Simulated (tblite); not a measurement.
# HF (hydrogen fluoride): a chain of runs

Wanted: a geometry optimisation (GFN1-xTB), then the harmonic vibrations, then energy and one-electron properties of HF (hydrogen fluoride). Input form: a Python script.

The results are computed with tblite 0.8.0.

6 further runs of the same task are left out: 6 set aside as unsound or not needed.

**The experiment to reproduce.**

NIST CCCBDB quotes, for the gas: dipole moment 1.82 D.

How close the calculation comes is told below.

## 1. Starting point

HF has 2 atoms, charge 0, and is taken as a singlet. As SMILES, `F`. The coordinates come from a PBE0-D4/def2-TZVP relaxation. The run starts from this shape.

Bond lengths: F1–H2 0.920 Å.

## 2. A structure relaxation at GFN1-xTB (run 1)

Input file geom.xyz:

```xyz
2
start geometry
F     -0.390000     0.144600    -0.196400
H      0.390000    -0.144600     0.196400
```

Input file calc.py:

```python
import json
import numpy as np
from tblite.interface import Calculator
from tblite.interface import symbols_to_numbers
from scipy.optimize import minimize

symbols = list(map(str, np.loadtxt("geom.xyz", skiprows=2, usecols=0, dtype=str, ndmin=1)))
numbers = np.array(symbols_to_numbers(symbols))
positions = np.loadtxt("geom.xyz", skiprows=2, usecols=(1, 2, 3), ndmin=2) / 0.529177210903

calc = Calculator("GFN1-xTB", numbers, positions, charge=0, uhf=0)
calc.set("verbosity", 0)
calc.set("accuracy", 0.1)
last, frames, energies, grads = [None], [], [], []

def fun(x):
    calc.update(x.reshape(-1, 3))
    last[0] = calc.singlepoint(last[0])
    return float(last[0].get('energy')), last[0].get('gradient').ravel()

def show(x):
    e, g = fun(x)
    frames.append(x.reshape(-1, 3).tolist())
    energies.append(e)
    grads.append(g.reshape(-1, 3).tolist())
    print(f"{len(energies) - 1:4d} {e:16.9f} {np.abs(g).max():12.3e} {np.linalg.norm(g):12.3e}")

print("step      energy/Eh       max grad     grad norm")
show(positions.ravel())
opt = minimize(fun, positions.ravel(), jac=True, method="BFGS", callback=show, options={"gtol": 0.0001, "maxiter": 500})
print("converged:", opt.success, "-", opt.message)
fun(opt.x)
result = last[0]
final = opt.x.reshape(-1, 3)
print("final geometry (angstrom)")
for s, p in zip(symbols, final * 0.529177210903):
    print(f"{s:<2} {p[0]:12.6f} {p[1]:12.6f} {p[2]:12.6f}")
print(f"Total energy: {result.get('energy') * 2625.4996:.8f} kJ/mol")
eps = np.atleast_2d(result.get("orbital-energies")) * 27.211386
occ = np.atleast_2d(result.get("orbital-occupations"))
filled = occ.sum(axis=0) if eps.shape[0] == 1 else occ[0]
homo = np.nonzero(filled > 0.5)[0].max()
print(f"HOMO {eps[0, homo]:.4f} eV")
if homo + 1 < eps.shape[1]:
    print(f"LUMO {eps[0, homo + 1]:.4f} eV, gap {eps[0, homo + 1] - eps[0, homo]:.4f} eV")
mu = result.get("dipole") * 2.541746
print(f"Dipole moment: {np.linalg.norm(mu):.4f} D, components " + " ".join(f"{c:.4f}" for c in mu))
q = result.get("charges")
print("Charges:", " ".join(f"{s}{i + 1}={c:+.4f}" for i, (s, c) in enumerate(zip(symbols, q))))
out = {k: np.asarray(result.get(k)).tolist() for k in ("energy", "gradient", "charges", "dipole", "orbital-energies", "orbital-occupations")}
out.update(symbols=symbols, positions=(positions * 0.529177210903).tolist(), final=final.tolist(), frames=frames, step_energies=energies, grads=grads, success=bool(opt.success))
json.dump(out, open("results.json", "w"))
```

Started as:

```sh
$ python calc.py
```

The program printed:

```text
step      energy/Eh       max grad     grad norm
   0     -5.659827232    6.180e-03    1.031e-02
   1     -5.659874635    5.899e-04    9.840e-04
   2     -5.659875091    1.794e-05    2.993e-05
converged: True - Optimization terminated successfully.
final geometry (angstrom)
F     -0.392985     0.145707    -0.197903
H      0.392985    -0.145707     0.197903
Total energy: -14859.99978795 kJ/mol
HOMO -14.6158 eV
LUMO -4.7426 eV, gap 9.8732 eV
Dipole moment: 2.3988 D, components 2.0339 -0.7541 1.0242
Charges: F1=-0.3970 H2=+0.3970
```

Run time: 0.4 s. Hardware: 1 thread of AMD EPYC 9R45 (Zen 5), shared host.

Step by step:

| step | energy from the first frame kept (eV) | largest force (eV/Å) |
| --- | --- | --- |
| 0 | 0.0000 | 0.3748 |
| 1 | -0.0013 | 0.0358 |
| 2 | -0.0013 | 0.0011 |

After the run. Bond lengths: F1–H2 0.927 Å.

## 3. Vibrational wavenumbers at GFN1-xTB (run 2)

Input file geom.xyz:

```xyz
2

F     -0.392985     0.145707    -0.197903
H      0.392985    -0.145707     0.197903
```

Input file calc.py:

```python
# GFN1-xTB harmonic vibrations
import json
import numpy as np
from tblite.interface import Calculator
from tblite.interface import symbols_to_numbers
from ase.data import atomic_masses

symbols = list(map(str, np.loadtxt("geom.xyz", skiprows=2, usecols=0, dtype=str, ndmin=1)))
numbers = np.array(symbols_to_numbers(symbols))
positions = np.loadtxt("geom.xyz", skiprows=2, usecols=(1, 2, 3), ndmin=2) / 0.52917721

calculator = Calculator("GFN1-xTB", numbers, positions, charge=0, uhf=0)
calculator.set("verbosity", 0)
calculator.set("accuracy", 0.1)
res = calculator.singlepoint()
h = 0.005  # bohr
n = positions.size
H, D = np.zeros((n, n)), np.zeros((n, 3))
for a in range(n):
    g, d = [], []
    for sign in (1, -1):
        x = positions.ravel().copy()
        x[a] += sign * h
        calculator.update(x.reshape(-1, 3))
        y = calculator.singlepoint()
        g.append(y.get('gradient').ravel())
        d.append(y.get('dipole'))
    H[a], D[a] = (g[0] - g[1]) / (2 * h), (d[0] - d[1]) / (2 * h)
mass = np.repeat(atomic_masses[numbers], 3)
H = (H + H.T) / 2 / np.sqrt(np.outer(mass, mass))
# project out translations and rotations
com = positions - atomic_masses[numbers] @ positions / atomic_masses[numbers].sum()
T = [np.tile(v, len(numbers)) for v in np.eye(3)] + [np.cross(com, v).ravel() for v in np.eye(3)]
U, sv, _ = np.linalg.svd((np.array(T) * np.sqrt(mass)).T)
Q = U[:, (sv > 1e-3 * sv.max()).sum():]
w, V = np.linalg.eigh(Q.T @ H @ Q)
freq = np.sign(w) * np.sqrt(np.abs(w)) * 5140.487
inten = (((Q @ V).T / np.sqrt(mass)) @ D) ** 2
inten = inten.sum(axis=1) * 974.88
print(f"E = {res.get('energy'):.8f} Eh, max gradient {np.abs(res.get('gradient')).max():.2e} Eh/bohr")
print("mode   frequency/cm^-1   IR/(km/mol)")
for i, (v, s) in enumerate(zip(freq, inten), 1):
    print(f"{i:4d} {v:14.2f} {s:14.3f}")
zpe = freq[freq > 0].sum() / 2 / 219474.63
print(f"imaginary modes: {(freq < -10).sum()}, zero-point energy {zpe:.6f} Eh = {zpe * 27.211386:.4f} eV")
out = {k: np.asarray(res.get(k)).tolist() for k in ("energy", "gradient", "charges", "dipole", "orbital-energies", "orbital-occupations")}
out.update(symbols=symbols, positions=(positions * 0.529177210903).tolist(), frequencies=freq.tolist(), intensities=inten.tolist(), zpe=zpe)
json.dump(out, open("results.json", "w"))
```

Started as:

```sh
$ python calc.py
```

The program printed:

```text
E = -5.65987509 Eh, max gradient 1.74e-05 Eh/bohr
mode   frequency/cm^-1   IR/(km/mol)
   1        3834.61         84.374
imaginary modes: 0, zero-point energy 0.008736 Eh = 0.2377 eV
```

Wall time 0.14 s (1 thread of AMD EPYC 9R45 (Zen 5), shared host).

## 4. Energy and one-electron properties at GFN1-xTB (run 3)

geom.xyz is that of step 3.

Input file script.py:

```python
"""GFN1-xTB solvation energies"""
import json
import numpy as np
from tblite.interface import Calculator
from tblite.interface import symbols_to_numbers

symbols = list(map(str, np.loadtxt("geom.xyz", skiprows=2, usecols=0, dtype=str, ndmin=1)))
numbers = np.array(symbols_to_numbers(symbols))
positions = np.loadtxt("geom.xyz", skiprows=2, usecols=(1, 2, 3), ndmin=2) / 0.52917721

def energy(solvent=None):
    tb = Calculator("GFN1-xTB", numbers, positions, charge=0, uhf=0)
    tb.set("verbosity", 0)
    if solvent:
        tb.add("alpb-solvation", solvent)
    return tb.singlepoint()

wfn = energy()
solvents = ["ethylacetate", "ch2cl2", "octanol", "acetone", "benzaldehyde", "acetonitrile"]
runs = [energy(s) for s in solvents]
print(f"gas phase: E = {wfn.get('energy'):.8f} Eh, dipole {np.linalg.norm(wfn.get('dipole')) * 2.541746:.3f} D")
print("solvent          dG(solv)/kJ/mol   dipole/D")
for s, x in zip(solvents, runs):
    print(f"{s:<14} {(x.get('energy') - wfn.get('energy')) * 2625.4996:12.4f} {np.linalg.norm(x.get('dipole')) * 2.541746:12.3f}")
out = {k: np.asarray(wfn.get(k)).tolist() for k in ("energy", "gradient", "charges", "dipole", "orbital-energies", "orbital-occupations")}
out.update(symbols=symbols, positions=(positions * 0.529177210903).tolist(), state_energies=[float(x.get("energy")) for x in runs], state_dipoles=[float(np.linalg.norm(x.get("dipole"))) for x in runs])
json.dump(out, open("results.json", "w"))
```

Started as:

```sh
$ python script.py
```

The program printed:

```text
gas phase: E = -5.65987509 Eh, dipole 2.399 D
solvent          dG(solv)/kJ/mol   dipole/D
ethylacetate        -9.2018        2.516
ch2cl2              -5.1283        2.486
octanol            -16.9690        2.567
acetone            -24.0642        2.641
benzaldehyde        -5.3022        2.503
acetonitrile        -8.4659        2.529
```

It took 0.12 s on 1 thread of AMD EPYC 9R45 (Zen 5), shared host.

Atomic charges (e):

| atom | Mulliken |
| --- | --- |
| F1 | -0.397 |
| H2 | +0.397 |

## 5. What came out

| quantity | value |
| --- | --- |
| run 1, GFN1-xTB: total energy at the end | -5.65988 Eh |
| run 1, GFN1-xTB: dipole moment | 2.40 D |
| run 1, GFN1-xTB: HOMO energy | -14.62 eV |
| run 1, GFN1-xTB: LUMO energy | -4.74 eV |
| run 1, GFN1-xTB: HOMO–LUMO gap | 9.87 eV |
| run 1, GFN1-xTB: bond length | 0.927 Å |
| run 2, GFN1-xTB: largest force on an atom | 0.001 eV/Å |
| run 2, GFN1-xTB: harmonic wavenumber | 3835 cm⁻¹ |
| run 2, GFN1-xTB: zero-point energy | 22.9 kJ/mol |

**Reading.** The optimisation (run 1, GFN1-xTB) took 2 steps and changed the energy by -0.001 eV. The one mode (run 2, GFN1-xTB) is real, so the shape is a minimum at this level. The measured dipole moment is 1.82 D (NIST CCCBDB); the computed value is 0.58 D (32 %) too high.
